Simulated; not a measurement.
CFO$_{2}$ (charge -1), closed shell: a pair in one relaxed arrangement.

The input file, in.yaml:

```yaml
crystal:
  periodic: [false, false, false]
  atoms:
    - {symbol: F, position_ang: [-0.094111, -0.049211, -1.320044]}
    - {symbol: O, position_ang: [-0.916018, -0.575653, 0.680464]}
    - {symbol: C, position_ang: [0.010007, 0.005232, 0.140379]}
    - {symbol: O, position_ang: [1.000121, 0.619633, 0.499301]}
basis:
  gaussian: {orbitals: STO-3G}
total_charge: -1
hamiltonian: {xc: pbe, dispersion: d4}
```

Launched with

```bash
dft run in.yaml --threads 2 --pin off --events-out ev --progress --plain --max-ram 5222MiB
```

Output of the program:

```
Functional definition: PBE
  name "PBE"
  cite "Perdew, Burke & Ernzerhof, Phys. Rev. Lett. 77, 3865 (1996) doi:10.1103/PhysRevLett.77.3865"
  parent pbe
  parameter kappa = 0.804
  parameter beta = 0.06672455060314922
  exchange = pbe_x(kappa = kappa, mu = beta*pi^2/3)
  correlation = pbe_c(beta = beta)
290 factors; integrals over basis functions are off by at most 3.1e-5 eV
mean field evaluation 1: about -7723.2666 eV, gradient 3.5e1 eV
mean field evaluation 2: about -7711.2329 eV, gradient 7.7e1 eV
mean field evaluation 4: about -7726.8852 eV, gradient 2.9e0 eV
mean field evaluation 8: about -7726.8664 eV, gradient 3.0e-2 eV
mean field -7726.86643224 eV, -283.9571039265 hartree, gradient 2.2e-5 eV, S^2 0.000000; 0 other end points of the search recorded, 0 dependent functions left out
reference -7726.86643874 eV, -283.9571041656 hartree; 16, 16 occupied and 4, 4 virtual orbitals, 290 factors
Total energy: -7726.92350921 eV, -283.9592014665 hartree
```

The lines “mean field evaluation” count trial sets of orbitals through the whole run, from several starts and some on an approximate energy, so they need not fall steadily or lie above the final value.

Hardware: 2 CPU threads of an Arm Neoverse V1, shared host. Wall time about 0.25 s.
